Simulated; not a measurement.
# SiClF (singlet): trial inputs and their diagnosis

2 inputs are run for SiClF (singlet) as typed; the log has to tell whether the result can be used and what must change.

The runs use an electronic-structure code, Gaussian basis; the settings change from run to run.

35 further runs of the same task are left out: 17 for a known fault of the program, 8 that didn't finish, 10 set aside as unsound or not needed.

## (1) The system

The geometry is a PBE0/def2-TZVP stationary point (not a proven minimum) of the parent state, kept for this charge and spin.

3 atoms, charge 0, spin multiplicity 1.

Atoms are counted from 1 here; the program's logs count them from 0.

Bond lengths: Cl1–Si2 2.041 Å, Si2–F3 1.602 Å. Angles: Cl1–Si2–F3 116.3°.

As a file:

```
atom   x (Å)    y (Å)    z (Å)
 Cl1  0.0000  -0.1652   1.3579
 Si2  0.0000   0.5634  -0.5482
  F3  0.0000  -0.5245  -1.7235
```

## (2) Attempt 1

Input file in.yaml:

```yaml
crystal:
  periodic: [false, false, false]
  atoms:
    - {symbol: Cl, position_ang: [0.000000, -0.165216, 1.357873]}
    - {symbol: Si, position_ang: [0.000000, 0.563381, -0.548185]}
    - {symbol: F, position_ang: [0.000000, -0.524541, -1.723546]}
basis:
  gaussian: {orbitals: 6-31G}
correlation: {method: sc_nevpt2, electrons: valence, active_space: {window: {electrons: 2, orbitals: 2}, states: [{multiplicity: 1, weights: [-1, 1]}]}}
```

Run with:

```console
$ dft run in.yaml --threads 1 --pin off --events-out ev --progress --plain --max-ram 2393MiB
```

What it wrote:

```text
Error: set 0 asks for 2 states and needs as many positive weights; it has [-1.0, 1.0]
```

It took 0.03 s on 1 thread of Arm Neoverse V1, shared host.

What is wrong: The run was refused. The list of states asked for (weights, spin or count) can't be met. Fix: mend what the message names.

## (3) Attempt 2

Input file in.yaml:

```yaml
crystal:
  periodic: [false, false, false]
  atoms:
    - {symbol: Cl, position_ang: [0.000000, -0.165216, 1.357873]}
    - {symbol: Si, position_ang: [0.000000, 0.563381, -0.548185]}
    - {symbol: F, position_ang: [0.000000, -0.524541, -1.723546]}
basis:
  gaussian: {orbitals: 6-31G}
correlation: {active_space: {window: {electrons: 2, orbitals: 2}, states: [{multiplicity: 1, irrep: Sigma, weights: [1]}]}}
```

Same command.

What it wrote:

```text
Functional definition: HF
  name "HF"
  cite "Fock, Z. Phys. 61, 126 (1930) doi:10.1007/BF01340294"
  parent pbe
  exchange = exact_x
  correlation = 0
the irreps are read with x along [0.000, 1.000, 0.000], y along [0.000, 0.000, 1.000] and z along [1.000, 0.000, 0.000] of the geometry given
671 factors; integrals over basis functions are off by at most 4.5e-8 eV
mean field evaluation 1: about -23068.4545 eV, gradient 2.5e1 eV
mean field evaluation 2: about -23068.5539 eV, gradient 2.6e1 eV
mean field evaluation 4: about -23069.9500 eV, gradient 1.3e0 eV
mean field evaluation 8: about -23069.9729 eV, gradient 3.9e-2 eV
mean field -23069.97293985 eV, -847.8058681501 hartree, gradient 7.3e-6 eV, S^2 0.000000; 0 other end points of the search recorded, 0 dependent functions left out
reference -23069.97293985 eV, -847.8058681501 hartree; 20, 20 occupied and 15, 15 virtual orbitals, 671 factors
Error: the irrep Sigma is not accepted for these orbitals, which take A', A'', or 1 to 2
```

Run time: 0.36 s. Hardware: 1 thread of Arm Neoverse V1, shared host.

Diagnosis: The run stopped with an error. The symmetry label isn't in the molecule's group. Cure: name an irrep that the log lists.

## (4) How the runs ended

```
attempt              level                ended                                                               cause    time
      1  NEVPT2(2,2)/6-31G              refused  the list of states asked for (weights, spin or count) can't be met  0.03 s
      2  CASSCF(2,2)/6-31G  stopped by an error                    the symmetry label isn't in the molecule's group  0.36 s
```

1 refused, 1 stopped by an error.
